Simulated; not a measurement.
Chalcopyrite AgInS₂, treated with r²SCAN (plane waves, PAW).

Run with plane-wave cutoff 560 eV, 8×8×8 k mesh, Fermi–Dirac smearing 0.01 eV, no spin polarisation, scalar-relativistic PAW data made under PBE.

Cell (relaxed at this level):

```
CELL_PARAMETERS angstrom
     -2.94798     2.94798     5.66624
      2.94798    -2.94798     5.66624
      2.94798     2.94798    -5.66624
ATOMIC_POSITIONS crystal
  Ag 0.00000 0.00000 0.00000
  Ag 0.75000 0.25000 0.50000
  S  0.37500 0.38676 0.51176
  S  0.61324 0.12500 0.98824
  S  0.87500 0.86324 0.48824
  S  0.13676 0.62500 0.01176
  In 0.50000 0.50000 0.00000
  In 0.25000 0.75000 0.50000
```

Task: Estimate the band gap that the calculation returns.

Result: 
- band gap: 0.82 eV

Measured, for comparison: band gap 1.87 eV (temperature not stated, no zero-point or thermal correction, direct or pseudo-direct at Γ; as tabulated in Ghosh et al. (2024), arXiv:2401.16805).

Spin–orbit coupling is not included.
